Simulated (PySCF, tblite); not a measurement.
# CH₃Cl: changes of charge

Wanted: changes of charge for CH₃Cl (`CCl`).

Programs: tblite 0.8.0 and PySCF 2.14.0, with routines of our own; each step states its level. All values are computed. Atoms count from 0.

**What was measured.**

From NIST CCCBDB values in ase.data.cccbdb_ip, for the gas of CH3Cl: ionisation energy 11.29 eV (vertical); ionisation energy 11.26 eV (adiabatic).

The runs below are set against these values where they give the same quantity.

## 1. The system as given

5 atoms, charge 0, multiplicity 1; geometry from: start built from the parent or by distance geometry.

## 2. Geometry optimisation with GFN2-xTB

Job settings and geometry (Å):

```
{"job": {"kind": "relax", "xc": "GFN2-xTB", "basis": "xTB"}, "charge": 0, "multiplicity": 1}
C     -0.105800    -0.004500    -0.006100
Cl     1.636500     0.084100     0.000200
H     -0.406600    -0.678500    -0.834500
H     -0.531900    -0.405500     0.919500
H     -0.575000     1.010000    -0.113400
```

Command:

```
OMP_NUM_THREADS=1 python redox_run.py task.json out
```

This one command runs all jobs of the session in turn.

The program printed:

```text
step      E/eV     max force
  0    -223.34026    1.629
  1    -223.38619    0.554
  2    -223.39906    0.298
  3    -223.40477    0.246
  4    -223.41279    0.218
  5    -223.41409    0.104
  6    -223.41450    0.063
  7    -223.41476    0.055
  8    -223.41499    0.045
  9    -223.41507    0.020
 10    -223.41508    0.005
```

Along the way:

```
step  energy from step 0 (eV)  largest force (eV/Å)
   0                   0.0000                1.6291
   1                  -0.0459                0.5543
   2                  -0.0588                0.2976
   3                  -0.0645                0.2463
   4                  -0.0725                0.2182
   5                  -0.0738                0.1044
   6                  -0.0742                0.0634
   7                  -0.0745                0.0549
   8                  -0.0747                0.0450
   9                  -0.0748                0.0202
  10                  -0.0748                0.0046
```

Close pairs (by a distance rule), those that changed most:

```
  bond  before (Å)  after (Å)  change (Å)
 C0–H4       1.123      1.086      -0.037
C0–Cl1       1.745      1.777      +0.033
 C0–H2       1.110      1.086      -0.024
 C0–H3       1.095      1.086      -0.009
```

The next job starts from the end point, and lists it.

## 3. Vibrational analysis with GFN2-xTB

Job settings and geometry (Å):

```
{"job": {"kind": "ir", "xc": "GFN2-xTB", "basis": "xTB"}, "charge": 0, "multiplicity": 1}
C     -0.147470    -0.007739    -0.010052
Cl     1.626392     0.095884     0.028910
H     -0.432742    -0.650893    -0.836711
H     -0.485216    -0.424669     0.933682
H     -0.543720     0.993122    -0.150198
```

The program printed:

```text
mode    cm-1     km/mol
  1     713.1     23.30
  2     999.8      2.89
  3    1000.0      2.79
  4    1316.1      5.59
  5    1441.6      7.45
  6    1441.9      7.47
  7    3030.4      0.03
  8    3043.8      0.62
  9    3044.1      0.57
ZPE 95.886  H(298)-E 106.338  G(298)-E 36.484 kJ/mol  S 234.29 J/(mol K)
```

Which atoms move in the most intense modes:

```
cm⁻¹  km/mol                               atoms
 713    23.3                   C0 62 %, Cl1 30 %
1000     2.9           H2 43 %, H4 36 %, C0 13 %
1000     2.8  H3 51 %, H4 20 %, C0 13 %, H2 13 %
1316     5.6  H3 29 %, H4 29 %, H2 29 %, C0 12 %
1442     7.5           H3 53 %, H2 21 %, H4 20 %
1442     7.5                    H4 43 %, H2 41 %
3044     0.6                    H3 56 %, H2 26 %
3044     0.6                    H4 54 %, H2 35 %
```

## 4. Relaxing the molecule at PBE0-D3(BJ)/ma-def2-SVP

Job settings and geometry (Å):

```
{"job": {"xc": "PBE0", "basis": "ma-def2-SVP", "d3": "d3bj", "grid": 1, "kind": "geom"}, "charge": 0, "multiplicity": 1}
C     -0.147470    -0.007739    -0.010052
Cl     1.626392     0.095884     0.028910
H     -0.432742    -0.650893    -0.836711
H     -0.485216    -0.424669     0.933682
H     -0.543720     0.993122    -0.150198
```

The program printed:

```text
step   0  E = -499.73894416  max force = 0.007109
step   1  E = -499.73919803  max force = 0.001142
step   2  E = -499.73920033  max force = 0.000061
optimisation converged
```

Wall time 2.2 s (1 thread of Intel Xeon Platinum 8375C at 2.90GHz, shared host).

Along the way:

```
step  energy from step 0 (eV)  largest force component (eV/Å)
   0                   0.0000                          0.3656
   1                  -0.0069                          0.0587
   2                  -0.0070                          0.0031
```

Close pairs (by a distance rule), those that changed most:

```
  bond  before (Å)  after (Å)  change (Å)
 C0–H4       1.086      1.096      +0.011
 C0–H2       1.086      1.096      +0.011
 C0–H3       1.086      1.096      +0.011
C0–Cl1       1.777      1.780      +0.003
```

The end geometry stands in the next job.

```
                         at the end point                  value
  point group (found at 0.08 Å tolerance)                    C3v
rotational constants (GHz, main isotopes)  155.1, 13.318, 13.318
                        dipole moment (D)                   2.09
```

## 5. Harmonic vibrations (CH3Cl): PBE0-D3(BJ)/ma-def2-SVP

Job settings and geometry (Å):

```
{"job": {"xc": "PBE0", "basis": "ma-def2-SVP", "d3": "d3bj", "grid": 2, "kind": "hessian"}, "charge": 0, "multiplicity": 1}
C     -0.139747    -0.007506    -0.010535
Cl     1.636492     0.105155     0.035002
H     -0.430808    -0.657643    -0.843987
H     -0.490660    -0.429423     0.938617
H     -0.553054     0.997929    -0.153104
```

The program printed:

```text
coarse grid: 4576 points
cycle   1  E = -499.6812215306  dE = -3.983e-02  |g| = 1.472e-01  |ddm| = 1.940e+00
cycle   2  E = -499.6842923993  dE = -3.071e-03  |g| = 1.226e-01  |ddm| = 4.220e-01
cycle   3  E = -499.6883857365  dE = -4.093e-03  |g| = 2.401e-02  |ddm| = 1.822e-01
cycle   4  E = -499.6885110466  dE = -1.253e-04  |g| = 9.376e-03  |ddm| = 2.662e-02
cycle   5  E = -499.6885333609  dE = -2.231e-05  |g| = 1.297e-03  |ddm| = 8.663e-03
cycle   6  E = -499.6885337904  dE = -4.296e-07  |g| = 2.211e-04  |ddm| = 1.832e-03
final grid: 39072 points
cycle   7  E = -499.7391873938  dE = -6.409e-06  |g| = 4.226e-03  |ddm| = 1.168e-02
cycle   8  E = -499.7391861652  dE =  1.229e-06  |g| = 4.779e-03  |ddm| = 7.688e-03
cycle   9  E = -499.7391920421  dE = -5.877e-06  |g| = 4.893e-04  |ddm| = 4.140e-03
cycle  10  E = -499.7391921082  dE = -6.608e-08  |g| = 3.533e-05  |ddm| = 6.670e-04
cycle  11  E = -499.7391921085  dE = -2.782e-10  |g| = 9.498e-06  |ddm| = 4.667e-05
cycle  12  E = -499.7391921085  dE = -2.456e-11  |g| = 5.461e-07  |ddm| = 1.193e-05
converged SCF energy = -499.7391921085

mode    cm-1
  1     753.4
  2    1017.6
  3    1017.7
  4    1364.7
  5    1453.5
  6    1453.6
  7    3089.8
  8    3217.4
  9    3217.4
ZPE 99.201  H(298)-E 109.596  G(298)-E 39.783 kJ/mol  S 234.15 J/(mol K)
```

Wall time 15 s (1 thread of Intel Xeon Platinum 8375C at 2.90GHz, shared host); peak memory 0.65 GiB.

Zero-point energy 99.20 kJ/mol (xTB gave 95.89).

## 6. Single point (CH3Cl): wB97X-D3(BJ)/ma-def2-TZVP

Geometry: PBE0-D3(BJ)/ma-def2-SVP.

Job settings and geometry (Å):

```
{"job": {"kind": "sp", "xc": "wB97X", "basis": "ma-def2-TZVP", "d3": "d3bj", "grid": 2}, "charge": 0, "multiplicity": 1}
C     -0.139747    -0.007506    -0.010535
Cl     1.636492     0.105155     0.035002
H     -0.430808    -0.657643    -0.843987
H     -0.490660    -0.429423     0.938617
H     -0.553054     0.997929    -0.153104
```

The program printed:

```text
coarse grid: 4576 points
cycle   1  E = -500.1543927961  dE = -8.880e-03  |g| = 2.610e-01  |ddm| = 1.336e+00
cycle   2  E = -500.1648097951  dE = -1.042e-02  |g| = 2.244e-01  |ddm| = 3.604e-01
cycle   3  E = -500.1759296643  dE = -1.112e-02  |g| = 1.758e-02  |ddm| = 1.324e-01
cycle   4  E = -500.1760510223  dE = -1.214e-04  |g| = 5.884e-03  |ddm| = 2.238e-02
cycle   5  E = -500.1760670017  dE = -1.598e-05  |g| = 2.104e-03  |ddm| = 9.535e-03
cycle   6  E = -500.1760687695  dE = -1.768e-06  |g| = 4.928e-04  |ddm| = 3.282e-03
final grid: 39072 points
cycle   7  E = -500.1693836035  dE = -1.873e-05  |g| = 4.731e-03  |ddm| = 1.508e-02
cycle   8  E = -500.1693850123  dE = -1.409e-06  |g| = 2.236e-03  |ddm| = 3.495e-03
cycle   9  E = -500.1693855342  dE = -5.219e-07  |g| = 1.547e-04  |ddm| = 1.380e-03
cycle  10  E = -500.1693855409  dE = -6.729e-09  |g| = 6.847e-05  |ddm| = 1.577e-04
converged SCF energy = -500.1693855409
```

Wall time 1.4 s (1 thread of Intel Xeon Platinum 8375C at 2.90GHz, shared host).

## 7. Single point (CH3Cl+ (doublet)): wB97X-D3(BJ)/ma-def2-TZVP

Geometry: PBE0-D3(BJ)/ma-def2-SVP, that of another charge or spin state.

Job settings and geometry (Å):

```
{"job": {"kind": "sp", "xc": "wB97X", "basis": "ma-def2-TZVP", "d3": "d3bj", "grid": 2}, "charge": 1, "multiplicity": 2}
C     -0.139747    -0.007506    -0.010535
Cl     1.636492     0.105155     0.035002
H     -0.430808    -0.657643    -0.843987
H     -0.490660    -0.429423     0.938617
H     -0.553054     0.997929    -0.153104
```

The program printed:

```text
final grid: 39072 points
cycle   1  E = -499.7381319366  dE = -3.791e-02  |g| = 1.785e-01  |ddm| = 4.158e-01
cycle   2  E = -499.7453970692  dE = -7.265e-03  |g| = 1.170e-01  |ddm| = 2.322e-01
cycle   3  E = -499.7497106507  dE = -4.314e-03  |g| = 1.275e-02  |ddm| = 8.039e-02
cycle   4  E = -499.7498356349  dE = -1.250e-04  |g| = 5.746e-03  |ddm| = 1.043e-02
cycle   5  E = -499.7498913460  dE = -5.571e-05  |g| = 2.109e-03  |ddm| = 8.170e-03
cycle   6  E = -499.7499110644  dE = -1.972e-05  |g| = 9.134e-04  |ddm| = 5.688e-03
cycle   7  E = -499.7499141809  dE = -3.117e-06  |g| = 2.095e-04  |ddm| = 2.746e-03
cycle   8  E = -499.7499142695  dE = -8.860e-08  |g| = 5.497e-05  |ddm| = 4.899e-04
cycle   9  E = -499.7499142737  dE = -4.135e-09  |g| = 1.626e-05  |ddm| = 9.101e-05
converged SCF energy = -499.7499142737
```

Wall time 2.7 s (1 thread of Intel Xeon Platinum 8375C at 2.90GHz, shared host).

## 8. Geometry optimisation with GFN2-xTB

This step treats CH₃Cl+ (doublet), labelled `C[Cl+]` (the label fixes atoms and charge, not where charge and spin sit).

Job settings and geometry (Å):

```
{"job": {"kind": "relax", "xc": "GFN2-xTB", "basis": "xTB"}, "charge": 1, "multiplicity": 2}
C     -0.123500    -0.013600    -0.015800
Cl     1.625800     0.113800     0.012000
H     -0.413400    -0.665300    -0.840800
H     -0.493200    -0.414800     0.918000
H     -0.556300     0.994100    -0.141800
```

The program printed:

```text
step      E/eV     max force
  0    -208.25337    1.002
  1    -208.26906    0.259
  2    -208.27057    0.076
  3    -208.27082    0.069
  4    -208.27161    0.084
  5    -208.27191    0.075
  6    -208.27208    0.034
  7    -208.27212    0.017
  8    -208.27214    0.013
  9    -208.27214    0.011
 10    -208.27215    0.012
 11    -208.27216    0.009
```

Step by step:

```
step  energy from step 0 (eV)  largest force (eV/Å)
   0                   0.0000                1.0020
   1                  -0.0157                0.2589
   2                  -0.0172                0.0757
   3                  -0.0174                0.0687
   4                  -0.0182                0.0844
   5                  -0.0185                0.0753
   6                  -0.0187                0.0344
   7                  -0.0188                0.0170
   8                  -0.0188                0.0127
   9                  -0.0188                0.0112
  10                  -0.0188                0.0122
  11                  -0.0188                0.0087
```

Close pairs (by a distance rule), those that changed most:

```
  bond  before (Å)  after (Å)  change (Å)
C0–Cl1       1.754      1.724      -0.030
 C0–H3       1.081      1.103      +0.022
 C0–H2       1.091      1.103      +0.012
 C0–H4       1.104      1.103      -0.001
```

The final coordinates are the input of the step that follows.

## 9. Infrared spectrum with GFN2-xTB

Job settings and geometry (Å):

```
{"job": {"kind": "ir", "xc": "GFN2-xTB", "basis": "xTB"}, "charge": 1, "multiplicity": 2}
C     -0.106841    -0.005138    -0.016622
Cl     1.613032     0.113547     0.022019
H     -0.427694    -0.658370    -0.845450
H     -0.482511    -0.427847     0.930396
H     -0.556520     0.992025    -0.158721
```

The program printed:

```text
mode    cm-1     km/mol
  1     710.6    234.45
  2     711.2    232.41
  3     773.3      9.26
  4    1024.5     82.14
  5    1024.5     82.07
  6    1266.5     97.22
  7    2830.5    155.30
  8    2831.1    156.25
  9    2861.0    113.59
ZPE 83.937  H(298)-E 94.858  G(298)-E 22.781 kJ/mol  S 241.75 J/(mol K)
```

The strongest bands and the atoms that carry them (share of the mass-weighted mode):

```
cm⁻¹  km/mol                               atoms
 711   234.4  H3 37 %, H4 22 %, C0 21 %, H2 18 %
 711   232.4  H2 34 %, H4 29 %, C0 21 %, H3 15 %
1024    82.1           H4 45 %, H3 32 %, H2 22 %
1024    82.1           H2 44 %, H3 34 %, H4 21 %
1266    97.2  H2 29 %, H4 29 %, H3 29 %, C0 12 %
2830   155.3                    H3 49 %, H4 43 %
2831   156.2           H2 60 %, H4 19 %, H3 12 %
2861   113.6           H2 33 %, H3 33 %, H4 32 %
```

## 10. Optimising the geometry at PBE0-D3(BJ)/ma-def2-SVP

This step treats CH3Cl+ (doublet), labelled `C[Cl+]` (the label fixes atoms and charge, not where charge and spin sit).

Job settings and geometry (Å):

```
{"job": {"xc": "PBE0", "basis": "ma-def2-SVP", "d3": "d3bj", "grid": 1, "kind": "geom"}, "charge": 1, "multiplicity": 2}
C     -0.106841    -0.005138    -0.016622
Cl     1.613032     0.113547     0.022019
H     -0.427694    -0.658370    -0.845450
H     -0.482511    -0.427847     0.930396
H     -0.556520     0.992025    -0.158721
```

The program printed:

```text
step   0  E = -499.32157993  max force = 0.030177
step   1  E = -499.32077932  max force = 0.032041
step   2  E = -499.32426547  max force = 0.005281
step   3  E = -499.32432409  max force = 0.004075
step   4  E = -499.32438178  max force = 0.002175
step   5  E = -499.32440646  max force = 0.000436
step   6  E = -499.32440818  max force = 0.000348
optimisation converged
```

It took 12 s on 1 thread of Intel Xeon Platinum 8375C at 2.90GHz, shared host.

Relaxation path: (the energy doesn't fall at every step)

```
step  energy from step 0 (eV)  largest force component (eV/Å)
   0                   0.0000                          1.5518
   1                   0.0218                          1.6476
   2                  -0.0731                          0.2716
   3                  -0.0747                          0.2095
   4                  -0.0762                          0.1118
   5                  -0.0769                          0.0224
   6                  -0.0770                          0.0179
```

Close pairs (by a distance rule), those that changed most:

```
  bond  before (Å)  after (Å)  change (Å)
 C0–H3       1.103      1.128      +0.025
 C0–H4       1.103      1.112      +0.009
 C0–H2       1.103      1.097      -0.006
C0–Cl1       1.724      1.723      -0.002
```

The final coordinates are the input of the step that follows.

```
                         at the end point                  value
rotational constants (GHz, main isotopes)  150.0, 14.201, 14.083
                                     ⟨S²⟩                  0.753
```

## 11. Harmonic vibrations (CH3Cl+ (doublet), C[Cl+]): PBE0-D3(BJ)/ma-def2-SVP

Job settings and geometry (Å):

```
{"job": {"xc": "PBE0", "basis": "ma-def2-SVP", "d3": "d3bj", "grid": 2, "kind": "hessian"}, "charge": 1, "multiplicity": 2}
C     -0.126052    -0.022708    -0.068093
Cl     1.582574     0.189175    -0.013206
H     -0.415558    -0.758590    -0.828950
H     -0.396998    -0.372028     0.969876
H     -0.608092     0.978023    -0.120395
```

The program printed:

```text
coarse grid: 4576 points
cycle   1  E = -499.2505316263  dE =  4.328e-01  |g| = 1.793e-01  |ddm| = 1.445e+00
cycle   2  E = -499.2646446056  dE = -1.411e-02  |g| = 1.309e-01  |ddm| = 3.757e-01
cycle   3  E = -499.2734021323  dE = -8.758e-03  |g| = 2.342e-02  |ddm| = 1.434e-01
cycle   4  E = -499.2736411530  dE = -2.390e-04  |g| = 1.793e-02  |ddm| = 3.816e-02
cycle   5  E = -499.2738212899  dE = -1.801e-04  |g| = 2.223e-03  |ddm| = 2.003e-02
cycle   6  E = -499.2738351648  dE = -1.387e-05  |g| = 1.797e-03  |ddm| = 7.263e-03
cycle   7  E = -499.2738377561  dE = -2.591e-06  |g| = 4.154e-04  |ddm| = 2.835e-03
final grid: 39072 points
cycle   8  E = -499.3243972699  dE = -5.897e-06  |g| = 2.807e-03  |ddm| = 8.029e-03
cycle   9  E = -499.3243944095  dE =  2.860e-06  |g| = 3.615e-03  |ddm| = 5.307e-03
cycle  10  E = -499.3244013159  dE = -6.906e-06  |g| = 4.326e-04  |ddm| = 3.317e-03
cycle  11  E = -499.3244014266  dE = -1.107e-07  |g| = 3.772e-05  |ddm| = 5.695e-04
cycle  12  E = -499.3244014291  dE = -2.567e-09  |g| = 2.138e-05  |ddm| = 1.037e-04
cycle  13  E = -499.3244014311  dE = -1.951e-09  |g| = 1.277e-05  |ddm| = 1.011e-04
cycle  14  E = -499.3244014334  dE = -2.334e-09  |g| = 1.068e-05  |ddm| = 1.470e-04
cycle  15  E = -499.3244014369  dE = -3.495e-09  |g| = 7.846e-06  |ddm| = 2.763e-04
cycle  16  E = -499.3244014404  dE = -3.511e-09  |g| = 3.053e-06  |ddm| = 5.352e-04
cycle  17  E = -499.3244014406  dE = -2.129e-10  |g| = 1.115e-06  |ddm| = 1.419e-04
cycle  18  E = -499.3244014407  dE = -7.844e-12  |g| = 3.067e-07  |ddm| = 2.473e-05
converged SCF energy = -499.3244014407

mode    cm-1
  1     -73.2
  2     710.5
  3     907.6
  4    1114.1
  5    1163.5
  6    1385.9
  7    2798.2
  8    2949.4
  9    3202.8
ZPE 85.563  H(298)-E 98.102  G(298)-E 19.653 kJ/mol  S 263.12 J/(mol K)
```

Wall time 31 s (1 thread of Intel Xeon Platinum 8375C at 2.90GHz, shared host); peak memory 0.71 GiB.

Zero-point energy 85.56 kJ/mol (xTB gave 83.94). The log holds an imaginary mode, so this geometry is no minimum and the value is not that of one.

## 12. Optimising the geometry at PBE0-D3(BJ)/ma-def2-SVP

This step treats CH₃Cl+ (doublet), labelled `C[Cl+]` (the label fixes atoms and charge, not where charge and spin sit).

Job settings and geometry (Å):

```
{"job": {"xc": "PBE0", "basis": "ma-def2-SVP", "d3": "d3bj", "grid": 1, "kind": "geom"}, "charge": 1, "multiplicity": 2}
C     -0.118965    -0.051288    -0.057317
Cl     1.581660     0.192281    -0.015039
H     -0.438059    -0.666799    -0.912518
H     -0.496061    -0.260024     0.981777
H     -0.539198     1.006746    -0.113434
```

The program printed:

```text
step   0  E = -499.32336057  max force = 0.011487
step   1  E = -499.30409884  max force = 0.104272
step   2  E = -499.32090309  max force = 0.027522
step   3  E = -499.32381525  max force = 0.012289
step   4  E = -499.32427201  max force = 0.006093
step   5  E = -499.32437663  max force = 0.001703
step   6  E = -499.32439251  max force = 0.000834
step   7  E = -499.32439488  max force = 0.000144
optimisation converged
```

It took 12 s on 1 thread of Intel Xeon Platinum 8375C at 2.90GHz, shared host.

Step by step: (the energy doesn't fall at every step)

```
step  energy from step 0 (eV)  largest force component (eV/Å)
   0                   0.0000                          0.5907
   1                   0.5241                          5.3619
   2                   0.0669                          1.4152
   3                  -0.0124                          0.6319
   4                  -0.0248                          0.3133
   5                  -0.0276                          0.0876
   6                  -0.0281                          0.0429
   7                  -0.0281                          0.0074
```

Distances of close pairs at the start and the end, largest changes first:

```
  bond  before (Å)  after (Å)  change (Å)
 C0–H3       1.125      1.100      -0.025
 C0–H4       1.140      1.131      -0.009
 C0–H2       1.101      1.107      +0.006
C0–Cl1       1.718      1.723      +0.004
```

The final coordinates are the input of the step that follows.

```
                         at the end point                  value
  point group (found at 0.08 Å tolerance)                     Cs
rotational constants (GHz, main isotopes)  150.0, 14.192, 14.089
                                     ⟨S²⟩                  0.753
```

## 13. Harmonic vibrations (CH₃Cl+ (doublet), C[Cl+]): PBE0-D3(BJ)/ma-def2-SVP

Job settings and geometry (Å):

```
{"job": {"xc": "PBE0", "basis": "ma-def2-SVP", "d3": "d3bj", "grid": 2, "kind": "hessian"}, "charge": 1, "multiplicity": 2}
C      0.020797    -0.054679    -0.130852
Cl    -0.245556     0.556589     1.457770
H      1.103554    -0.224266    -0.288569
H     -0.666919    -0.882347    -0.357442
H     -0.223327     0.825394    -0.797670
```

The program printed:

```text
coarse grid: 4576 points
cycle   1  E = -499.2503768138  dE =  4.326e-01  |g| = 1.799e-01  |ddm| = 1.445e+00
cycle   2  E = -499.2646023326  dE = -1.423e-02  |g| = 1.309e-01  |ddm| = 3.772e-01
cycle   3  E = -499.2733782646  dE = -8.776e-03  |g| = 2.275e-02  |ddm| = 1.436e-01
cycle   4  E = -499.2736057659  dE = -2.275e-04  |g| = 1.753e-02  |ddm| = 3.717e-02
cycle   5  E = -499.2737776409  dE = -1.719e-04  |g| = 2.237e-03  |ddm| = 1.965e-02
cycle   6  E = -499.2737912990  dE = -1.366e-05  |g| = 1.782e-03  |ddm| = 7.170e-03
cycle   7  E = -499.2737938238  dE = -2.525e-06  |g| = 4.266e-04  |ddm| = 2.749e-03
final grid: 39072 points
cycle   8  E = -499.3243945774  dE = -5.886e-06  |g| = 2.807e-03  |ddm| = 7.911e-03
cycle   9  E = -499.3243917817  dE =  2.796e-06  |g| = 3.603e-03  |ddm| = 5.298e-03
cycle  10  E = -499.3243986341  dE = -6.852e-06  |g| = 4.299e-04  |ddm| = 3.300e-03
cycle  11  E = -499.3243987479  dE = -1.138e-07  |g| = 4.654e-05  |ddm| = 5.803e-04
cycle  12  E = -499.3243987561  dE = -8.183e-09  |g| = 3.188e-05  |ddm| = 1.887e-04
cycle  13  E = -499.3243987646  dE = -8.521e-09  |g| = 2.611e-05  |ddm| = 2.226e-04
cycle  14  E = -499.3243987829  dE = -1.830e-08  |g| = 2.028e-05  |ddm| = 5.754e-04
cycle  15  E = -499.3243988044  dE = -2.153e-08  |g| = 9.335e-06  |ddm| = 1.119e-03
cycle  16  E = -499.3243988084  dE = -3.963e-09  |g| = 3.118e-06  |ddm| = 6.299e-04
cycle  17  E = -499.3243988085  dE = -8.902e-11  |g| = 1.149e-06  |ddm| = 8.906e-05
converged SCF energy = -499.3243988085

mode    cm-1
  1     -97.9
  2     710.4
  3     834.1
  4    1123.1
  5    1172.9
  6    1388.2
  7    2791.6
  8    3010.7
  9    3156.5
ZPE 85.446  H(298)-E 97.897  G(298)-E 19.636 kJ/mol  S 262.49 J/(mol K)
```

Wall time 31 s (1 thread of Intel Xeon Platinum 8375C at 2.90GHz, shared host); peak memory 0.71 GiB.

Zero-point energy 85.45 kJ/mol (xTB gave 83.94). The log holds an imaginary mode, so this geometry is no minimum and the value is not that of one.

(Continued in part 2 of 3.)
